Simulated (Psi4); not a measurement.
# C4H6 (1-butyne) at BLYP/cc-pVDZ

What is the energy change on altering one bond length of C4H6 (1-butyne) at BLYP/cc-pVDZ? 

Program for the calculation: Psi4 1.11.

**What was measured.**

NIST CCCBDB quotes, for the gas: dipole moment 0.78 D.

How close the calculation comes is told below.

## 1. The molecule

C4H6: 10 atoms, total charge 0, spin state singlet. SMILES: `C#CCC`. The coordinates come from a PBE0-D4/def2-TZVP relaxation.

Bond lengths: C1–C2 1.201 Å, C2–C3 1.453 Å, C3–C4 1.526 Å, C1–H5 1.064 Å, C3–H6 1.095 Å, C3–H7 1.095 Å, C4–H8 1.092 Å, C4–H9 1.091 Å, C4–H10 1.091 Å. Some angles: C1–C2–C3 178.8°, C2–C3–C4 112.8°, C2–C1–H5 179.7°, C2–C3–H6 108.8°, C2–C3–H7 108.8°, C4–C3–H6 110.0°, C4–C3–H7 110.0°, C3–C4–H8 110.4°, C3–C4–H9 110.8°, C3–C4–H10 110.8°.

## 2. A single-point energy at BLYP/cc-pVDZ

Contents of input.inp:

```
memory 2200 mb

molecule system {
  0 1
  C     -0.710750     1.680210    -1.381330
  C     -0.058400     0.889370    -0.756470
  C      0.705410    -0.079680     0.011620
  C     -0.176980    -0.989860     0.861700
  H     -1.283760     2.383410    -1.937480
  H      1.308110    -0.680710    -0.677310
  H      1.415170     0.455960     0.650710
  H      0.435830    -1.700320     1.420050
  H     -0.763300    -0.406590     1.573470
  H     -0.871330    -1.551790     0.235040
  symmetry c1
}

set puream true
set e_convergence 1e-09
set d_convergence 1e-08
set scf_type pk
set dft_radial_points 99
set dft_spherical_points 590

E, wfn = energy('blyp/cc-pVDZ', return_wfn=True)
```

On the command line:

```sh
psi4 input.inp input.out -n 1
```

input.out:

```text
Psi4 1.11 release

   => Loading Basis Set <=

    Name: CC-PVDZ
    Role: ORBITAL
    Keyword: BASIS

         ---------------------------------------------------------
                                   SCF
                              RKS Reference
                        1 Threads,   2098 MiB Core
         ---------------------------------------------------------

  ==> Geometry <==

    Molecular point group: c1
    Full point group: C1

    Geometry (in Angstrom), charge = 0, multiplicity = 1:

       Center              X                  Y                   Z               Mass
    ------------   -----------------  -----------------  -----------------  -----------------
         C           -0.661791893228     1.375128916245    -1.124157572074    12.000000000000
         C           -0.009441893228     0.584288916245    -0.499297572074    12.000000000000
         C            0.754368106772    -0.384761083755     0.268792427926    12.000000000000
         C           -0.128021893228    -1.294941083755     1.118872427926    12.000000000000
         H           -1.234801893228     2.078328916245    -1.680307572074     1.007825032230
         H            1.357068106772    -0.985791083755    -0.420137572074     1.007825032230
         H            1.464128106772     0.150878916245     0.907882427926     1.007825032230
         H            0.484788106772    -2.005401083755     1.677222427926     1.007825032230
         H           -0.714341893228    -0.711671083755     1.830642427926     1.007825032230
         H           -0.822371893228    -1.856871083755     0.492212427926     1.007825032230

  Running in c1 symmetry.

  Rotational constants: A =      0.92106  B =      0.15253  C =      0.13751 [cm^-1]
  Rotational constants: A =  27612.68507  B =   4572.78326  C =   4122.47074 [MHz]
  Nuclear repulsion =  103.209979251937085

  Charge       = 0
  Multiplicity = 1
  Electrons    = 30
  Nalpha       = 15
  Nbeta        = 15

  ==> Algorithm <==

  SCF Algorithm Type is PK.
  DIIS enabled.
  MOM disabled.
  Fractional occupation disabled.
  Guess Type is SAD.
  Energy threshold   = 1.00e-09
  Density threshold  = 1.00e-08
  Integral threshold = 1.00e-12

  ==> Primary Basis <==

  Basis Set: CC-PVDZ
    Blend: CC-PVDZ
    Number of shells: 42
    Number of basis functions: 86
    Number of Cartesian functions: 90
    Spherical Harmonics?: true
    Max angular momentum: 2

  ==> DFT Potential <==

   => LibXC <=

    Version 7.1.2

   => Composite Functional: BLYP <=

    BLYP GGA Exchange-Correlation Functional

    Deriv               =              1
    GGA                 =           TRUE
    Meta                =          FALSE

    Exchange Hybrid     =          FALSE
    MP2 Hybrid          =          FALSE

   => Exchange Functionals <=

    1.0000     XC_GGA_X_B88

   => Correlation Functionals <=

    1.0000     XC_GGA_C_LYP

   => LibXC Density Thresholds  <==

    XC_GGA_C_LYP:  1.00E-14
    XC_GGA_X_B88:  1.00E-15

   => Molecular Quadrature <=

    Radial Scheme          =       TREUTLER
    Pruning Scheme         =           NONE
    Nuclear Scheme         =       TREUTLER

    Blocking Scheme        =         OCTREE
    BS radius alpha        =              1
    Pruning alpha          =              1
    Radial Points          =             99
    Spherical Points       =            590
    Total Points           =         550635
    Total Blocks           =           3918
    Max Points             =            256
    Max Functions          =             86
    Weights Tolerance      =       1.00E-15

  ==> Integral Setup <==

  Using in-core PK algorithm.
   Calculation information:
      Number of atoms:                  10
      Number of AO shells:              42
      Number of primitives:            118
      Number of atomic orbitals:        90
      Number of basis functions:        86

      Integral cutoff                 1.00e-12
      Number of threads:                 1

  Performing in-core PK
  Using 13998822 doubles for integral storage.
  We computed 398588 shell quartets total.
  Whereas there are 408156 unique shell quartets.

  ==> DiskJK: Disk-Based J/K Matrices <==

    J tasked:                  Yes
    K tasked:                   No
    wK tasked:                  No
    Memory [MiB]:              417
    Schwarz Cutoff:          1E-12

  Cached 50.0% of DFT collocation blocks in 0.604 [GiB].

  Minimum eigenvalue in the overlap matrix is 3.1733131281E-04.
  Reciprocal condition number of the overlap matrix is 5.5874693597E-05.
    Using symmetric orthogonalization.

  ==> Pre-Iterations <==

  SCF Guess: Superposition of Atomic Densities via on-the-fly atomic UHF (no occupation information).

   -------------------------
    Irrep   Nso     Nmo
   -------------------------
     A         86      86
   -------------------------
    Total      86      86
   -------------------------

  ==> Iterations <==

                        Total Energy        Delta E     RMS |[F,P]|

   @RKS iter SAD:  -155.24588888358710   -1.55246e+02   0.00000e+00
   @RKS iter   1:  -155.36579480366666   -1.19906e-01   1.07152e-02 DIIS/ADIIS
   @RKS iter   2:  -154.85266935107416    5.13125e-01   1.50926e-02 DIIS/ADIIS
   @RKS iter   3:  -155.82062494496293   -9.67956e-01   3.81918e-03 DIIS/ADIIS
   @RKS iter   4:  -155.85883336753827   -3.82084e-02   2.38069e-03 DIIS/ADIIS
   @RKS iter   5:  -155.88001216035138   -2.11788e-02   3.60649e-04 DIIS/ADIIS
   @RKS iter   6:  -155.88049074236119   -4.78582e-04   9.69308e-05 DIIS
   @RKS iter   7:  -155.88052843151095   -3.76891e-05   1.87807e-05 DIIS
   @RKS iter   8:  -155.88052997496536   -1.54345e-06   3.18371e-06 DIIS
   @RKS iter   9:  -155.88053002404175   -4.90764e-08   6.71897e-07 DIIS
   @RKS iter  10:  -155.88053002540977   -1.36802e-09   2.89903e-07 DIIS
   @RKS iter  11:  -155.88053002571530   -3.05533e-10   4.23035e-08 DIIS
   @RKS iter  12:  -155.88053002572255   -7.24754e-12   3.62723e-09 DIIS
  Energy and wave function converged.

  ==> Post-Iterations <==

   Electrons on quadrature grid:
      Ntotal   =   29.9999993069 ; deviation = -6.931e-07

    Orbital Energies [Eh]
    ---------------------

    Doubly Occupied:

       1A     -9.946114     2A     -9.922258     3A     -9.914441
       4A     -9.906335     5A     -0.718896     6A     -0.644596
       7A     -0.571315     8A     -0.463116     9A     -0.412299
      10A     -0.405276    11A     -0.351453    12A     -0.322885
      13A     -0.315246    14A     -0.223280    15A     -0.221757

    Virtual:

      16A      0.020687    17A      0.029289    18A      0.056118
      19A      0.077625    20A      0.087733    21A      0.095473
      22A      0.114516    23A      0.143588    24A      0.191013
      25A      0.216307    26A      0.308930    27A      0.361290
      28A      0.375693    29A      0.400439    30A      0.415317
      31A      0.444600    32A      0.496413    33A      0.539982
      34A      0.545500    35A      0.582585    36A      0.600328
      37A      0.614595    38A      0.616485    39A      0.634175
      40A      0.648244    41A      0.661472    42A      0.672650
      43A      0.763407    44A      0.849193    45A      0.868918
      46A      0.875967    47A      0.986745    48A      0.999627
      49A      1.027606    50A      1.117980    51A      1.154766
      52A      1.180594    53A      1.222319    54A      1.288343
      55A      1.315709    56A      1.342783    57A      1.358456
      58A      1.372109    59A      1.498070    60A      1.508363
      61A      1.540611    62A      1.578299    63A      1.588218
      64A      1.607053    65A      1.616721    66A      1.665001
      67A      1.677370    68A      1.698070    69A      1.733449
      70A      1.842212    71A      1.939551    72A      1.958194
      73A      1.971442    74A      2.001923    75A      2.111032
      76A      2.134918    77A      2.198704    78A      2.303791
      79A      2.350731    80A      2.356797    81A      2.459443
      82A      2.472745    83A      2.555192    84A      2.607185
      85A      2.631797    86A      3.155947

    Final Occupation by Irrep:
              A
    DOCC [    15 ]
    NA   [    15 ]
    NB   [    15 ]

  @RKS Final Energy:  -155.88053002572255

   => Energetics <=

    Nuclear Repulsion Energy =            103.2099792519370851
    One-Electron Energy =                -412.3668982378494547
    Two-Electron Energy =                 177.0921168466103381
    DFT Exchange-Correlation Energy =     -23.8157278864204969
    Empirical Dispersion Energy =           0.0000000000000000
    VV10 Nonlocal Energy =                  0.0000000000000000
    Total Energy =                       -155.8805300257225497

Computation Completed

Properties will be evaluated at   0.000000,   0.000000,   0.000000 [a0]

Properties computed using the SCF density matrix

 Multipole Moments:

 ------------------------------------------------------------------------------------
     Multipole            Electronic (a.u.)      Nuclear  (a.u.)        Total (a.u.)
 ------------------------------------------------------------------------------------

 L = 1.  Multiply by 2.5417464519 to convert [e a0] to [Debye]
 Dipole X            :         -0.3651515            0.5010480            0.1358966
 Dipole Y            :          2.9141503           -3.1222669           -0.2081166
 Dipole Z            :         -2.4648502            2.6319592            0.1671090
 Magnitude           :                                                    0.2995093

 ------------------------------------------------------------------------------------

	total time  =         19 seconds =       0.32 minutes

    Psi4 run time: 0:00:19.42
```

Wall time 21 s (1 thread of Intel Xeon Platinum 8488C (Sapphire Rapids), shared host); peak memory 0.99 GiB.

[end of part 1 of 2]
